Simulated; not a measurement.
Total density of states per atom from DFT-PBE with PAW potentials, in 0.25 eV bins, energy from the Fermi level:

(E (eV), states/eV/atom): (-6.45, 0.00); (-6.20, 0.04); (-5.95, 0.17); (-5.70, 0.51); (-5.45, 0.90); (-5.20, 1.01); (-4.95, 1.77); (-4.70, 1.85); (-4.45, 1.90); (-4.20, 2.46); (-3.95, 1.38); (-3.70, 0.01); (-3.45, 0.00); (-3.20, 0.00); (-2.95, 0.00); (-2.70, 0.00); (-2.45, 0.00); (-2.20, 0.00); (-1.95, 0.00); (-1.70, 0.00); (-1.45, 0.01); (-1.20, 0.08); (-0.95, 0.24); (-0.70, 1.47); (-0.45, 6.13); (-0.20, 5.78); (0.05, 0.47); (0.30, 0.22); (0.55, 0.25); (0.80, 0.29); (1.05, 0.33); (1.30, 0.40); (1.55, 0.51); (1.80, 0.58); (2.05, 0.68); (2.30, 0.66); (2.55, 0.51); (2.80, 0.63); (3.05, 0.78); (3.30, 0.89); (3.55, 1.08); (3.80, 1.37); (4.05, 3.22); (4.30, 4.80); (4.55, 4.40); (4.80, 1.85)

### Question
Which of these materials gives this?
A) SnTe, rock salt
B) IrO2, rutile
C) ZrN, rock salt
D) EuO, rock salt

### Answer
D, EuO, rock salt. Within 0.5 eV of the Fermi level: Eu 4f 95 %. Projections are on Löwdin-orthogonalised atomic valence shells; empty p or d shells of many metals are not among them.

Space group Fm-3m (rock salt). The PBE relaxation kept the symmetry of its start. Magnetic state: ferromagnetic, chosen from 3 collinear starts compared on coarse meshes (ties went to the first, and starts can fall back to one state), not a proven ground state. Textbook magnetic order: ferromagnetic. Caveat: open 4f shells can settle in a state that is not the lowest. No Hubbard U is applied. The measured gap is 1.12 eV (compiled measured gap; kind and temperature not stated; temperature not stated; sources disagree; as given in Manish Kothakonda, Aaron D. Kaplan, Eric B. Isaacs et al., ACS Materials Au (2022), arXiv:2208.02841), which this level misses. Spin–orbit coupling is left out wherever it is not named.

Potentials: the later of the program's two PAW sets.
